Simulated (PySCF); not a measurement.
# Difluoroborane (BHF2): NMR shifts and electronic excitations in gas and solvents

Aim: compute the NMR shifts and electronic excitations of Difluoroborane (BHF2) (`FBF`), and see what a dielectric continuum does where one was used.

Programs: PySCF 2.14.0, with density-fitted response routines of our own. Each step states its level of theory. These are calculated values for one molecule, in the gas phase or a continuum, unless marked as measured. Atoms count from 0, in the outputs and in this text.

**What was measured.**

NIST CCCBDB Release 22 (SRD 101), experimental dipoles reports, for the gas: dipole moment 0.971 D.

The runs below are set against these values where they give the same quantity.

## (1) The starting structure

4 atoms, charge 0, multiplicity 1; geometry from: GFN2-xTB. The atoms were then displaced at random by about 0.01 Å, so the start is not that level's minimum.

Bonds of the start (Å): F0–B1 1.31, B1–F2 1.32, B1–H3 1.21.

## (2) Geometry optimisation at PBE0-D3(BJ)/def2-TZVP

Job settings and geometry (Å):

```
{"job": {"xc": "PBE0", "basis": "def2-TZVP", "d3": "d3bj", "grid": 2, "shake": 0.01, "kind": "geom"}, "charge": 0, "multiplicity": 1}
F     -0.628230    -1.123420    -0.002110
B      0.052240    -0.004160    -0.007860
F     -0.644350     1.111750    -0.013130
H      1.258330    -0.009550    -0.009910
```

Command:

```bash
OMP_NUM_THREADS=1 python probes_run.py task.json out
```

This one command runs all jobs of the session in turn.

Output:

```text
step   0  E = -225.12124698  max force = 0.007213
step   1  E = -225.12141875  max force = 0.003134
step   2  E = -225.12143741  max force = 0.000982
step   3  E = -225.12141510  max force = 0.001919
step   4  E = -225.12143628  max force = 0.000536
step   5  E = -225.12143895  max force = 0.000338
optimisation converged
```

Run time: 17 s. Hardware: 1 thread of Arm Neoverse N1, shared host; peak memory 0.39 GiB.

Step by step:

```tsv
step	energy from step 0 (eV)	largest force component (eV/Å)
0	0.0000	0.3709
1	-0.0047	0.1612
2	-0.0052	0.0505
3	-0.0046	0.0987
4	-0.0052	0.0276
5	-0.0052	0.0174
```

Distances of close pairs at the start and the end, largest changes first:

```tsv
bond	before (Å)	after (Å)	change (Å)
B1–H3	1.206	1.191	-0.015
F0–B1	1.310	1.313	+0.003
B1–F2	1.315	1.313	-0.002
```

The final coordinates are the input of the step that follows.

```tsv
at the end point	value
point group (found at 0.08 Å tolerance)	C2v
rotational constants (GHz, main isotopes)	74.318, 10.486, 9.189
dipole moment (D)	0.89
```

## (3) NMR shieldings: PBE0/pcSseg-2

Job settings and geometry (Å):

```
{"job": {"kind": "nmr", "xc": "PBE0", "basis": "pcSseg-2"}, "charge": 0, "multiplicity": 1}
F     -0.519629    -1.161073     0.234143
B      0.038374    -0.003246    -0.035973
F     -0.410249     1.060388     0.590445
H      0.927572     0.078445    -0.823917
```

Method: GIAO PBE0/pcSseg-2 NMR shielding, non-relativistic, gas phase.

Output:

```text
coarse grid: 3880 points
cycle   1  E = -225.0655039980  dE =  2.234e-01  |g| = 6.064e-01  |ddm| = 1.221e+00
cycle   2  E = -225.0030208942  dE =  6.248e-02  |g| = 9.108e-01  |ddm| = 5.371e-01
cycle   3  E = -225.1210689222  dE = -1.180e-01  |g| = 1.223e-02  |ddm| = 3.152e-01
cycle   4  E = -225.1210931031  dE = -2.418e-05  |g| = 4.385e-03  |ddm| = 9.826e-03
cycle   5  E = -225.1210956677  dE = -2.565e-06  |g| = 5.801e-04  |ddm| = 2.153e-03
final grid: 39792 points
cycle   6  E = -225.1194556147  dE = -8.849e-05  |g| = 3.271e-03  |ddm| = 2.508e-02
cycle   7  E = -225.1194554811  dE =  1.336e-07  |g| = 3.276e-03  |ddm| = 2.351e-03
cycle   8  E = -225.1194568517  dE = -1.371e-06  |g| = 6.498e-04  |ddm| = 1.245e-03
cycle   9  E = -225.1194569134  dE = -6.167e-08  |g| = 1.064e-04  |ddm| = 3.062e-04
cycle  10  E = -225.1194569156  dE = -2.266e-09  |g| = 1.478e-05  |ddm| = 6.772e-05
cycle  11  E = -225.1194569156  dE = -1.108e-11  |g| = 1.102e-05  |ddm| = 8.197e-06
converged SCF energy = -225.1194569156

GIAO shielding tensors (ppm)
atom      isotropic    diamagn.    paramagn.     s11        s22        s33       span
  0 F      235.804     467.699    -231.895     42.336    295.909    369.166    326.830
  1 B       76.577     193.834    -117.257     67.180     78.095     84.454     17.274
  2 F      235.943     467.710    -231.767     42.596    296.043    369.190    326.594
  3 H       26.887      28.515      -1.628     24.372     26.133     30.157      5.785
```

Wall time 6.2 s (1 thread of Arm Neoverse N1, shared host); peak memory 0.52 GiB.

The references, computed at this level on geometries of the same kind, shield at (ppm): ¹H TMS 31.52, ¹⁹F CFCl3 174.3, ¹¹B BF3·OEt2 98.7. Their shielding less the atom's gives the shift. The references are single molecules in the gas phase, so shifts against H2O, NH3, PH3, H3PO4 or CFCl3 are not on the usual liquid scales and can be off by tens of ppm. Atoms listed in one row are averaged.

```tsv
atoms	environment	σ (ppm)	δ (ppm)
H3	hydrogen on a boron bonded to 2 F	26.89	4.64
F0, F2	fluorine bonded to B	235.9	-61.6
B1	boron bonded to 2 F, H	76.6	22.1
```

Charges from the same density, by scheme (e):

```tsv
atoms	Mulliken	IAO	Hirshfeld	ESP fit
F0, F2	-0.32	-0.31	-0.14	-0.28
B1	0.70	0.65	0.31	0.71
```

Mayer bond orders: F0–B1 1.10, B1–F2 1.10.

## (4) Nuclear shieldings: KT3/pcSseg-2

Job settings and geometry (Å):

```
{"job": {"kind": "nmr", "xc": "KT3", "basis": "pcSseg-2", "pop": false}, "charge": 0, "multiplicity": 1}
F     -0.519629    -1.161073     0.234143
B      0.038374    -0.003246    -0.035973
F     -0.410249     1.060388     0.590445
H      0.927572     0.078445    -0.823917
```

With the program's defaults for keys left out, this is: GIAO KT3/pcSseg-2 NMR shielding, non-relativistic, gas phase.

Output:

```text
coarse grid: 3880 points
cycle   1  E = -228.0246618322  dE =  2.701e-01  |g| = 8.507e-01  |ddm| = 1.206e+00
cycle   2  E = -227.7126063258  dE =  3.121e-01  |g| = 1.645e+00  |ddm| = 9.713e-01
cycle   3  E = -228.1288728390  dE = -4.163e-01  |g| = 6.012e-02  |ddm| = 6.979e-01
cycle   4  E = -228.1297206118  dE = -8.478e-04  |g| = 1.660e-02  |ddm| = 4.948e-02
cycle   5  E = -228.1297822247  dE = -6.161e-05  |g| = 3.641e-03  |ddm| = 1.485e-02
cycle   6  E = -228.1297847150  dE = -2.490e-06  |g| = 5.606e-04  |ddm| = 2.712e-03
final grid: 39792 points
cycle   7  E = -228.1267541598  dE = -2.229e-04  |g| = 3.350e-02  |ddm| = 4.765e-02
cycle   8  E = -228.1264100053  dE =  3.442e-04  |g| = 5.834e-02  |ddm| = 3.155e-02
cycle   9  E = -228.1269067836  dE = -4.968e-04  |g| = 1.610e-03  |ddm| = 2.106e-02
cycle  10  E = -228.1269072538  dE = -4.702e-07  |g| = 3.494e-04  |ddm| = 1.088e-03
cycle  11  E = -228.1269072798  dE = -2.598e-08  |g| = 5.407e-05  |ddm| = 2.856e-04
cycle  12  E = -228.1269072800  dE = -1.853e-10  |g| = 4.332e-05  |ddm| = 3.216e-05
cycle  13  E = -228.1269072803  dE = -2.898e-10  |g| = 2.278e-06  |ddm| = 1.595e-05
converged SCF energy = -228.1269072803

GIAO shielding tensors (ppm)
atom      isotropic    diamagn.    paramagn.     s11        s22        s33       span
  0 F      231.627     468.759    -237.132     42.600    296.183    356.098    313.498
  1 B       79.111     194.554    -115.443     74.569     79.071     83.695      9.125
  2 F      231.768     468.773    -237.005     42.857    296.320    356.127    313.270
  3 H       27.058      28.805      -1.747     24.589     26.272     30.314      5.725
```

It took 6.5 s on 1 thread of Arm Neoverse N1, shared host; peak memory 0.41 GiB.

This run: δ F0 -86.2, B1 19.1, H3 4.57 ppm (means over like atoms).

## (5) NMR shieldings: wB97X-D/pcSseg-2

Job settings and geometry (Å):

```
{"job": {"kind": "nmr", "xc": "wB97X-D", "basis": "pcSseg-2", "pop": false}, "charge": 0, "multiplicity": 1}
F     -0.519629    -1.161073     0.234143
B      0.038374    -0.003246    -0.035973
F     -0.410249     1.060388     0.590445
H      0.927572     0.078445    -0.823917
```

With the program's defaults for keys left out, this is: GIAO wB97X-D/pcSseg-2 NMR shielding, non-relativistic, gas phase.

Output:

```text
coarse grid: 3880 points
cycle   1  E = -225.2125953149  dE =  2.320e-01  |g| = 6.721e-01  |ddm| = 1.181e+00
cycle   2  E = -225.2056916474  dE =  6.904e-03  |g| = 7.868e-01  |ddm| = 5.226e-01
cycle   3  E = -225.2874783274  dE = -8.179e-02  |g| = 2.764e-02  |ddm| = 2.493e-01
cycle   4  E = -225.2876837504  dE = -2.054e-04  |g| = 9.156e-03  |ddm| = 2.880e-02
cycle   5  E = -225.2877033709  dE = -1.962e-05  |g| = 1.022e-03  |ddm| = 7.516e-03
cycle   6  E = -225.2877038131  dE = -4.422e-07  |g| = 2.156e-04  |ddm| = 1.903e-03
final grid: 39792 points
cycle   7  E = -225.2856062643  dE = -1.090e-04  |g| = 7.692e-03  |ddm| = 2.929e-02
cycle   8  E = -225.2856055558  dE =  7.085e-07  |g| = 8.261e-03  |ddm| = 4.748e-03
cycle   9  E = -225.2856139712  dE = -8.415e-06  |g| = 2.770e-04  |ddm| = 2.418e-03
cycle  10  E = -225.2856139899  dE = -1.871e-08  |g| = 8.312e-05  |ddm| = 3.122e-04
cycle  11  E = -225.2856139914  dE = -1.555e-09  |g| = 1.394e-05  |ddm| = 6.446e-05
cycle  12  E = -225.2856139915  dE = -9.601e-11  |g| = 2.791e-06  |ddm| = 3.275e-05
converged SCF energy = -225.2856139915

GIAO shielding tensors (ppm)
atom      isotropic    diamagn.    paramagn.     s11        s22        s33       span
  0 F      244.485     466.568    -222.083     56.411    302.737    374.307    317.896
  1 B       78.139     194.234    -116.094     69.547     79.982     84.889     15.342
  2 F      244.586     466.578    -221.992     56.610    302.857    374.293    317.683
  3 H       27.072      28.626      -1.554     24.534     26.321     30.362      5.827
```

It took 5.7 s on 1 thread of Arm Neoverse N1, shared host; peak memory 0.42 GiB.

In short: δ F0 -59.6, B1 21.4, H3 4.56 ppm (means over like atoms).

## (6) Nuclear shieldings: B97-2/pcSseg-2

Job settings and geometry (Å):

```
{"job": {"kind": "nmr", "xc": "B97-2", "basis": "pcSseg-2", "pop": false}, "charge": 0, "multiplicity": 1}
F     -0.519629    -1.161073     0.234143
B      0.038374    -0.003246    -0.035973
F     -0.410249     1.060388     0.590445
H      0.927572     0.078445    -0.823917
```

With the program's defaults for keys left out, this is: GIAO B97-2/pcSseg-2 NMR shielding, non-relativistic, gas phase.

Output:

```text
coarse grid: 3880 points
cycle   1  E = -225.2194120744  dE =  2.273e-01  |g| = 6.648e-01  |ddm| = 1.220e+00
cycle   2  E = -225.1352824899  dE =  8.413e-02  |g| = 1.021e+00  |ddm| = 5.918e-01
cycle   3  E = -225.2847723920  dE = -1.495e-01  |g| = 1.366e-02  |ddm| = 3.580e-01
cycle   4  E = -225.2848072531  dE = -3.486e-05  |g| = 3.913e-03  |ddm| = 1.011e-02
cycle   5  E = -225.2848095188  dE = -2.266e-06  |g| = 4.955e-04  |ddm| = 1.777e-03
final grid: 39792 points
cycle   6  E = -225.2789569448  dE = -1.072e-04  |g| = 1.133e-02  |ddm| = 2.759e-02
cycle   7  E = -225.2789414429  dE =  1.550e-05  |g| = 1.534e-02  |ddm| = 8.413e-03
cycle   8  E = -225.2789730959  dE = -3.165e-05  |g| = 6.722e-04  |ddm| = 5.032e-03
cycle   9  E = -225.2789731778  dE = -8.187e-08  |g| = 1.244e-04  |ddm| = 4.370e-04
cycle  10  E = -225.2789731806  dE = -2.831e-09  |g| = 1.305e-05  |ddm| = 7.610e-05
cycle  11  E = -225.2789731806  dE = -1.069e-11  |g| = 1.005e-05  |ddm| = 7.545e-06
converged SCF energy = -225.2789731806

GIAO shielding tensors (ppm)
atom      isotropic    diamagn.    paramagn.     s11        s22        s33       span
  0 F      243.447     468.089    -224.642     56.408    302.678    371.254    314.847
  1 B       78.765     193.979    -115.214     70.868     80.491     84.936     14.068
  2 F      243.582     468.101    -224.519     56.659    302.809    371.277    314.618
  3 H       27.084      28.670      -1.586     24.566     26.315     30.371      5.805
```

It took 4.3 s on 1 thread of Arm Neoverse N1, shared host; peak memory 0.42 GiB.

This run: δ F0 -67.5, B1 21.0, H3 4.55 ppm (means over like atoms).

## (7) Nuclear shieldings: WP04/pcSseg-2 in chloroform

Job settings and geometry (Å):

```
{"job": {"kind": "nmr", "xc": "WP04", "basis": "pcSseg-2", "pop": false, "solvent": "chloroform"}, "charge": 0, "multiplicity": 1}
F     -0.519629    -1.161073     0.234143
B      0.038374    -0.003246    -0.035973
F     -0.410249     1.060388     0.590445
H      0.927572     0.078445    -0.823917
```

Level: GIAO WP04/pcSseg-2 NMR shielding, non-relativistic, IEF-PCM chloroform.

Output:

```text
coarse grid: 3880 points
cycle   1  E = -229.2941847777  dE =  2.580e-01  |g| = 1.050e+00  |ddm| = 1.218e+00
cycle   2  E = -229.0246227403  dE =  2.696e-01  |g| = 1.707e+00  |ddm| = 9.037e-01
cycle   3  E = -229.4410315145  dE = -4.164e-01  |g| = 6.052e-02  |ddm| = 6.059e-01
cycle   4  E = -229.4417394681  dE = -7.080e-04  |g| = 1.174e-02  |ddm| = 3.593e-02
cycle   5  E = -229.4417694991  dE = -3.003e-05  |g| = 2.580e-03  |ddm| = 8.995e-03
cycle   6  E = -229.4417705192  dE = -1.020e-06  |g| = 2.297e-04  |ddm| = 1.128e-03
final grid: 39792 points
cycle   7  E = -229.4363627999  dE = -1.574e-04  |g| = 3.761e-03  |ddm| = 3.100e-02
cycle   8  E = -229.4363619601  dE =  8.397e-07  |g| = 4.269e-03  |ddm| = 2.499e-03
cycle   9  E = -229.4363642814  dE = -2.321e-06  |g| = 7.879e-04  |ddm| = 1.536e-03
cycle  10  E = -229.4363643677  dE = -8.630e-08  |g| = 1.156e-04  |ddm| = 3.484e-04
cycle  11  E = -229.4363643706  dE = -2.886e-09  |g| = 1.322e-05  |ddm| = 8.117e-05
cycle  12  E = -229.4363643706  dE = -1.853e-11  |g| = 7.298e-06  |ddm| = 6.546e-06
converged SCF energy = -229.4363643706

GIAO shielding tensors (ppm)
atom      isotropic    diamagn.    paramagn.     s11        s22        s33       span
  0 F      259.339     470.396    -211.057     81.166    317.377    379.475    298.310
  1 B       72.071     192.883    -120.812     60.904     77.168     78.141     17.237
  2 F      259.458     470.406    -210.948     81.387    317.499    379.488    298.102
  3 H       27.625      28.886      -1.261     25.129     26.912     30.836      5.707
```

Run time: 4.8 s. Hardware: 1 thread of Arm Neoverse N1, shared host; peak memory 0.42 GiB.

Key values: δ F0 -80.5, B1 22.1, H3 4.24 ppm (means over like atoms).

(Part 1 of 2 ends here.)
